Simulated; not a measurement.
# Data sheet: Cd (DFT)

Cd (hcp (Mg type), space group No. 194), a = b = 2.9687 Å, c = 5.4686 Å, α = β = 90.00°, γ = 120.00°.

Space group P6_3/mmc (No. 194), hcp (Mg type); conventional cell a = 2.969 Å, b = 2.969 Å, c = 5.469 Å, α = 90.00°, β = 90.00°, γ = 120.00°.

Method: plane-wave PAW PBEsol. The cell and atoms are relaxed at this level. Other levels are named where they apply.

Cell and energy:

- Volume per atom = 20.87 Å³
- Density = 8.94 g/cm³

Electronic structure:

- Electronic character = metallic (no gap)
- Density of states at the Fermi level = 0.22 states/eV per atom (mean over ±0.08 eV)

Measured values beside these (the calculation is for a static lattice, so differences also hold thermal and zero-point effects unless the basis says static lattice):

| quantity | measured | PBEsol | basis and source |
|---|---|---|---|
| V (Å³/atom) | 21.01 | 20.87 | static lattice; 0 K; as given in K. Lejaeghere, V. Van Speybroeck, G. Van Oost et al., Critical reviews in solid state and materials sciences (2013), arXiv:1204.2733 |

The PBEsol relaxation kept the symmetry of its start. Axis ratios of metals converge slowly with the k-mesh, so a and c are less sure than the volume. Spin–orbit coupling is left out wherever it is not named.

Potentials: the later of the program's two PAW sets.
